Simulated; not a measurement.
P:
```
P
1.0
    1.65893    -5.15181     0.00000
    1.65893     5.15181     0.00000
    0.00000     0.00000     4.19356
P
4
Direct
  0.39481   0.60519   0.57282
  0.60519   0.39481   0.42718
  0.89481   0.10519   0.92718
  0.10519   0.89481   0.07282
```

Relaxed with PBEsol. Special points in fractions of this cell's reciprocal vectors: Γ (0.000, 0.000, 0.000); Y (-0.500, 0.500, 0.000); C0 (-0.276, 0.724, 0.000); Σ0 (0.276, 0.276, 0.000); Z (0.000, 0.000, 0.500); A0 (0.276, 0.276, 0.500); E0 (-0.276, 0.724, 0.500); T (-0.500, 0.500, 0.500); S (0.000, 0.500, 0.000); R (0.000, 0.500, 0.500).

Q: List the band energies nearest the Fermi level at these points for plane-wave PAW PBEsol.

A: In eV from the Fermi level; about four levels below and three above (degenerate sets whole), none deeper than 8.9 eV; points with the same levels are listed once.

| k | below | above |
|---|---|---|
| Γ | -4.03 -2.88 -2.58 -1.31 | 0.96 1.17 1.89 |
| Y | -4.29 -2.13 -1.81 -0.41 | 0.52 0.59 2.41 |
| C0 | -3.63 -3.17 -2.81 -2.12 | 0.55 0.67 1.15 |
| Z | -3.04 -3.04 -0.89 -0.89 | 1.48 1.48 2.29 2.29 |
| A0 | -4.70 -4.70 -2.07 -2.07 | 1.99 1.99 4.03 4.03 |
| T | -2.45 -2.45 -1.27 -1.27 | 1.30 1.30 2.67 2.67 |
| S | -3.20 -3.20 -2.62 -2.62 | 0.79 0.79 1.02 1.02 |
| R | -5.72 -5.72 -2.06 -2.06 | 1.56 1.56 4.63 4.63 |

Space group Cmce (black phosphorus). The cell was relaxed with PBEsol under the symmetry of its start. A crystal of weakly bound layers computed without a dispersion correction: the cell and the soft elastic constants depend strongly on that. The measured gap is 0.35 eV (temperature not stated; as given in arXiv:1807.05623), which this level misses. The Fermi level of a semimetal is unsure by some 0.05 eV on such meshes.

Potentials: the later of the program's two PAW sets.
